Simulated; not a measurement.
# CH₆B₂: one molecule under many settings, part 2 of 2

Gaussian basis; the settings change from run to run.

### 7 CAM-B3LYP/STO-3G

This run has charge +1, multiplicity 2, restricted open-shell orbitals, coordinates scaled by 0.96, D3(BJ) dispersion, high accuracy.

Input file in.yaml:

```yaml
crystal:
  periodic: [false, false, false]
  atoms:
    - {symbol: B, position_ang: [-0.667602, 0.766362, -1.164381]}
    - {symbol: B, position_ang: [0.267564, 0.428903, 0.054685]}
    - {symbol: C, position_ang: [0.324185, -0.842148, 0.851562]}
    - {symbol: H, position_ang: [-0.370953, 0.533102, -2.253917]}
    - {symbol: H, position_ang: [-1.680628, 1.300237, -1.027836]}
    - {symbol: H, position_ang: [1.025057, 1.255911, 0.355794]}
    - {symbol: H, position_ang: [-0.435035, -1.539317, 0.668671]}
    - {symbol: H, position_ang: [1.245877, -1.300388, 0.616232]}
    - {symbol: H, position_ang: [0.376592, -0.647110, 1.882772]}
basis:
  gaussian: {orbitals: STO-3G}
total_charge: 1
magnetization: {spin_polarized: false, initial_magnetization: 1}
hamiltonian: {xc: {name: CAM-B3LYP}, dispersion: d3bj}
accuracy: high
output: {forces: true}
```

The run is started by

```sh
$ dft run in.yaml --threads 2 --pin off --events-out ev --progress --plain --max-ram 4352MiB
```

Output (excerpt; [...] marks lines left out):

```text
Functional definition: CAM-B3LYP
  name "CAM-B3LYP"
  cite "Yanai, Tew & Handy, Chem. Phys. Lett. 393, 51 (2004) doi:10.1016/j.cplett.2004.06.011"
  cite "Iikura, Tsuneda, Yanai & Hirao, J. Chem. Phys. 115, 3540 (2001) doi:10.1063/1.1383587"
  cite "Becke, Phys. Rev. A 38, 3098 (1988) doi:10.1103/PhysRevA.38.3098"
  cite "Lee, Yang & Parr, Phys. Rev. B 37, 785 (1988) doi:10.1103/PhysRevB.37.785"
  cite "Vosko, Wilk & Nusair, Can. J. Phys. 58, 1200 (1980) doi:10.1139/p80-159"
[...]
  # Exact exchange under (alpha + beta erf(omega r))/r, Becke's under what is left of 1/r.
[...]
400 factors; integrals over basis functions are off by at most 1.4e-8 eV
208 factors; integrals over basis functions are off by at most 1.3e-9 eV
[...]
mean field -2444.13645187 eV, -89.8203579110 hartree, gradient 8.1e-8 eV, S^2 0.750000; 2 other end points of the search recorded, 0 dependent functions left out
[...]
Total energy: -2444.22749141 eV, -89.8237035523 hartree
Atom 0 at    -0.667602     0.766362    -1.164381 Å, force    -2.060102     1.231854    -2.925136 eV/Å
Atom 1 at     0.267564     0.428903     0.054685 Å, force     2.190108    -1.733538     3.610197 eV/Å
Atom 2 at     0.324185    -0.842148     0.851562 Å, force    -0.840184     0.985989    -1.974720 eV/Å
Atom 3 at    -0.370953     0.533102    -2.253917 Å, force     1.219300    -0.774336    -0.845733 eV/Å
Atom 4 at    -1.680628     1.300237    -1.027836 Å, force    -0.992684     0.527080     1.218301 eV/Å
Atom 5 at     1.025057     1.255911     0.355794 Å, force     0.555384     2.049897    -0.683657 eV/Å
Atom 6 at    -0.435035    -1.539317     0.668671 Å, force    -1.883865    -2.139812    -0.114157 eV/Å
Atom 7 at     1.245877    -1.300388     0.616232 Å, force     2.188496    -1.137818    -1.019920 eV/Å
Atom 8 at     0.376592    -0.647110     1.882772 Å, force    -0.376452     0.990684     2.734826 eV/Å
Dipole moment:    -0.014550     0.206114    -0.159685 e Å
```

Wall time 2.5 s (2 threads of Arm Neoverse V1, shared host).

Largest force 4.565 eV/Å.

### 8 B97M-V/ANO-RCC-VTZP

Set apart from the defaults: a grid of angular degree 47, high accuracy.

Input file in.yaml:

```yaml
crystal:
  periodic: [false, false, false]
  atoms:
    - {symbol: B, position_ang: [-0.695419, 0.798293, -1.212897]}
    - {symbol: B, position_ang: [0.278713, 0.446774, 0.056964]}
    - {symbol: C, position_ang: [0.337693, -0.877237, 0.887044]}
    - {symbol: H, position_ang: [-0.386409, 0.555314, -2.347830]}
    - {symbol: H, position_ang: [-1.750654, 1.354414, -1.070662]}
    - {symbol: H, position_ang: [1.067767, 1.308240, 0.370619]}
    - {symbol: H, position_ang: [-0.453161, -1.603455, 0.696532]}
    - {symbol: H, position_ang: [1.297789, -1.354571, 0.641908]}
    - {symbol: H, position_ang: [0.392283, -0.674073, 1.961221]}
basis:
  gaussian: {orbitals: ANO-RCC-VTZP, final_grid: {core_spheres: 20, valence_spheres: 16, degree: 47}}
hamiltonian: {xc: {name: B97M-V}}
accuracy: high
```

The command is unchanged.

Output (excerpt; [...] marks lines left out):

```text
Functional definition: B97M-V
  name "B97M-V"
  cite "Mardirossian & Head-Gordon, J. Chem. Phys. 142, 074111 (2015) doi:10.1063/1.4907719"
  cite "Becke, J. Chem. Phys. 107, 8554 (1997) doi:10.1063/1.475007"
  cite "Vydrov & Van Voorhis, J. Chem. Phys. 133, 244103 (2010) doi:10.1063/1.3521275"
  # Of w^i u^j: cxij and so on, Table III.
[...]
  gx(w, u) = cx00 + cx01*u + cx02*u^2 + (cx10 + cx11*u)*w
  gss(w, u) = css00 + css02*u^2 + css10*w + (css32*w^3 + css42*w^4)*u^2
  gos(w, u) = cos00 + cos01*u + cos03*u^3 + cos10*w + cos32*w^3*u^2
[...]
      + integral(e_c_pw_mod_opposite_spin*gos(b97_w_opposite, b97_u_opposite)) + vv10(b, c)
3342 factors; integrals over basis functions are off by at most 2.8e-9 eV
[...]
mean field -2488.51575525 eV, -91.4512672290 hartree, gradient 2.2e-8 eV, S^2 0.000000; 0 other end points of the search recorded, 0 dependent functions left out
reference -2488.51576401 eV, -91.4512675509 hartree; 11, 11 occupied and 163, 163 virtual orbitals, 3342 factors
Total energy: -2488.51576401 eV, -91.4512675509 hartree
Relativity: scalar
```

Wall time 78 s (2 threads of Arm Neoverse V1, shared host); peak memory 0.83 GiB.

### 9 revPBE/x2c-TZVPPall

Set apart from the defaults: D3(BJ) dispersion.

Changes to in.yaml since step 8:

```diff
@@ -13,4 +13,4 @@
 basis:
-  gaussian: {orbitals: ANO-RCC-VTZP, final_grid: {core_spheres: 20, valence_spheres: 16, degree: 47}}
-hamiltonian: {xc: {name: B97M-V}}
-accuracy: high
+  gaussian: {orbitals: x2c-TZVPPall}
+hamiltonian: {xc: {name: revPBE}, dispersion: d3bj}
+output: {forces: true}
```

The command is unchanged.

Output (excerpt; [...] marks lines left out):

```text
Functional definition: revPBE
  name "revPBE"
  cite "Zhang & Yang, Phys. Rev. Lett. 80, 890 (1998) doi:10.1103/PhysRevLett.80.890"
  cite "Perdew, Burke & Ernzerhof, Phys. Rev. Lett. 77, 3865 (1996) doi:10.1103/PhysRevLett.77.3865"
[...]
874 factors; their error is unknown
[...]
mean field -2486.91131861 eV, -91.3923052698 hartree, gradient 3.0e-5 eV, S^2 0.000000; 0 other end points of the search recorded, 0 dependent functions left out
[...]
reference -2486.91137451 eV, -91.3923073241 hartree; 11, 11 occupied and 166, 166 virtual orbitals, 874 factors
Total energy: -2487.22243140 eV, -91.4037384540 hartree
Relativity: scalar
Atom 0 at    -0.695419     0.798293    -1.212897 Å, force     0.108527    -0.026995     0.135053 eV/Å
Atom 1 at     0.278713     0.446774     0.056964 Å, force    -0.123116     0.103379    -0.194837 eV/Å
Atom 2 at     0.337693    -0.877237     0.887044 Å, force    -0.035311    -0.016838     0.015707 eV/Å
Atom 3 at    -0.386409     0.555314    -2.347830 Å, force     0.027897    -0.030924    -0.166733 eV/Å
Atom 4 at    -1.750654     1.354414    -1.070662 Å, force    -0.153702     0.077019     0.004265 eV/Å
Atom 5 at     1.067767     1.308240     0.370619 Å, force     0.116096     0.118439     0.052350 eV/Å
Atom 6 at    -0.453161    -1.603455     0.696532 Å, force    -0.165854    -0.156745    -0.042766 eV/Å
Atom 7 at     1.297789    -1.354571     0.641908 Å, force     0.204249    -0.103063    -0.041158 eV/Å
Atom 8 at     0.392283    -0.674073     1.961221 Å, force     0.021213     0.035729     0.238119 eV/Å
Dipole moment:     0.042240    -0.125238     0.098935 e Å
```

Run time: 1.9 s. Hardware: 2 threads of Arm Neoverse V1, shared host.

Largest force 0.253 eV/Å, dipole 0.79 D.

### 10 PBE/def2-TZVPP

Set apart from the defaults: unrestricted orbitals, relativity set to none.

Changes to in.yaml since step 9:

```diff
@@ -13,4 +13,4 @@
 basis:
-  gaussian: {orbitals: x2c-TZVPPall}
-hamiltonian: {xc: {name: revPBE}, dispersion: d3bj}
-output: {forces: true}
+  gaussian: {orbitals: def2-TZVPP}
+magnetization: {spin_polarized: true, initial_magnetization: 0}
+hamiltonian: {xc: {name: PBE}, pseudopotentials: {relativity: none}}
```

Launched as before.

Output:

```text
Functional definition: PBE
  name "PBE"
  cite "Perdew, Burke & Ernzerhof, Phys. Rev. Lett. 77, 3865 (1996) doi:10.1103/PhysRevLett.77.3865"
  parent pbe
  parameter kappa = 0.804
  parameter beta = 0.06672455060314922
  exchange = pbe_x(kappa = kappa, mu = beta*pi^2/3)
  correlation = pbe_c(beta = beta)
872 factors; their error is unknown
mean field evaluation 1: about -2473.2788 eV, gradient 4.3e1 eV
mean field evaluation 2: about -2460.3167 eV, gradient 6.0e1 eV
mean field evaluation 4: about -2482.5206 eV, gradient 3.6e0 eV
mean field evaluation 8: about -2482.6057 eV, gradient 3.6e-2 eV
mean field evaluation 16: about -2482.5834 eV, gradient 8.6e-5 eV
mean field -2482.58338436 eV, -91.2332566199 hartree, gradient 4.3e-6 eV, S^2 0.000000; 0 other end points of the search recorded, 0 dependent functions left out
reference -2482.58342897 eV, -91.2332582593 hartree; 11, 11 occupied and 166, 166 virtual orbitals, 872 factors
Total energy: -2482.58342897 eV, -91.2332582593 hartree
```

Wall time 2.5 s (2 threads of Arm Neoverse V1, shared host).

⟨S²⟩ 0.000.

### 11 The runs in one table

| level | charge | multiplicity | geometry | functions | energy (eV) | time |
| --- | --- | --- | --- | --- | --- | --- |
| SPW92/6-31G* | 0 | 1 | shaken, point charge | 57 | -2458.502 | 0.5 s |
| HSE06/x2c-TZVPPall | 0 | 1 | relaxed, point charge | 177 | -2484.002 | 2.8 s |
| r2SCAN50/def2-SVPD | 0 | 1 | shaken | 108 | -2481.435 | 2.7 s |
| MP2/def2-SVPD | 0 | 1 | relaxed | 108 | -2474.646 | 0.7 s |
| wB97X-V/cc-pVTZ-DK | 1 | 2 | relaxed, point charge | 174 | -2470.905 | 29 s |
| CAM-B3LYP/STO-3G | 1 | 2 | scaled | 21 | -2444.227 | 2.5 s |
| B97M-V/ANO-RCC-VTZP | 0 | 1 | relaxed | 174 | -2488.516 | 78 s |
| revPBE/x2c-TZVPPall | 0 | 1 | relaxed | 177 | -2487.222 | 1.9 s |
| PBE/def2-TZVPP | 0 | 1 | relaxed | 177 | -2482.583 | 2.5 s |

### 12 Results

The summary covers parts 1 to 2.

| quantity | value |
| --- | --- |
| runs | 9 |
| quickest | SPW92/6-31G*, 0.5 s |
| slowest | B97M-V/ANO-RCC-VTZP, 78 s |
| spread of total energies, same state and geometry | 13.9 eV |

What this shows: B97M-V/ANO-RCC-VTZP took 155 times as long as SPW92/6-31G*. The jobs differ in tasks and options as well as level. Total energies at one charge and spin differ by 14 eV between levels, so only differences within one level mean anything. At the PBE0-D4/def2-TZVP geometry and in the same state, runs without warnings or point charges leave forces up to 0.25 eV/Å (revPBE/x2c-TZVPPall), against 4.5 eV/Å where the atoms were moved.
